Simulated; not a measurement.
Lattice thermal conductivity (direction average) of AlP (zinc blende, F-43m) from a three-phonon Boltzmann calculation with natural isotopes, PBE; third-order constants from a 54-atom supercell out to 5.0 Å, harmonic mesh 6×6×6, k mesh 6×6×6, scattering mesh 17×17×17. Dynamical quadrupoles are not included in the interpolation of the phonons between the solved wave vectors.

```tsv
T (K)	κ (W/m/K)
200	154
250	114
300	90.6
400	65.0
500	51.0
600	42.1
800	31.2
1000	?
```

**Question.** Fit a power law y = A x^b to κ (y) against T (x) over the rows shown, predict the withheld row, and say how far to trust it.

**Answer.** With u = ln x and v = ln y, the means are 5.973 and 4.224, Σ(u−ū)(v−v̄) = -1.690 and Σ(u−ū)² = 1.476, so the slope is -1.14 and the intercept 11.06. The largest residual of the fit is 6.2. At x = 1000 it predicts 23.4; the computed value is 24.9, so the extrapolation misses by -1.5 (-5.9 %). The form of the fit is imposed, not derived, and one withheld row is a single test of it.

Computed at 300 K against measurement: lattice thermal conductivity 90.6 computed, 90 measured W/(m K) (+1 %; Cormac Toher, Corey Oses, Jose J. Plata et al., Physical Review Materials (2017), arXiv:1611.05714).  

Supercell, cutoff and meshes were set by a common rule and not converged for this crystal in particular.

No phase change or melting is allowed for: the numbers belong to this structure as given.
